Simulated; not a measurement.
Chalcopyrite AgGaS2, relaxed (plane waves) with several semilocal functionals. Each gives its own volume and its own bulk modulus:

```tsv
level	V0 (Å³/atom)	bulk modulus (GPa)	ln V0	ln B0
LDA	20.268	80.83	3.0090	4.3923
PBEsol	20.956	72.30	3.0424	4.2808
PBE	22.134	60.48	3.0971	4.1023
```

Q: Fit a straight line to ln B0 against ln V0. What does it predict for r²SCAN, whose volume is 21.518 Å³/atom?

A: With x = ln V0 and y = ln B0: means 3.04950 and 4.25847; Σ(Δx Δy) = -0.01301, Σ(Δx²) = 0.003956, so the slope is -3.29. At x = 3.0689 the line gives y = 4.25847 + (-3.29) × (3.0689 − 3.04950) = 4.1946, or 66.33 GPa. The run with r²SCAN gives 68.26 GPa, +2.9 % from the line. The rows used scatter about it by up to 0.1 %, while the largest value lies 34 % above the smallest. For comparison, PBE's own equation of state has B′ = 4.9, the slope −d ln B/d ln V at a fixed functional; the two needn't agree, since functionals also differ at one volume.

Measured: 67 GPa (measured, temperature not stated, no zero-point or thermal correction, our sources range from 60.0 to 72.2; as tabulated in Toher et al. (2017), arXiv:1611.05714).

The program's density-functional and Hartree–Fock values are scalar-relativistic unless marked +SOC, with PAW data made under PBE.

The program is a quantum-chemistry and plane-wave code.
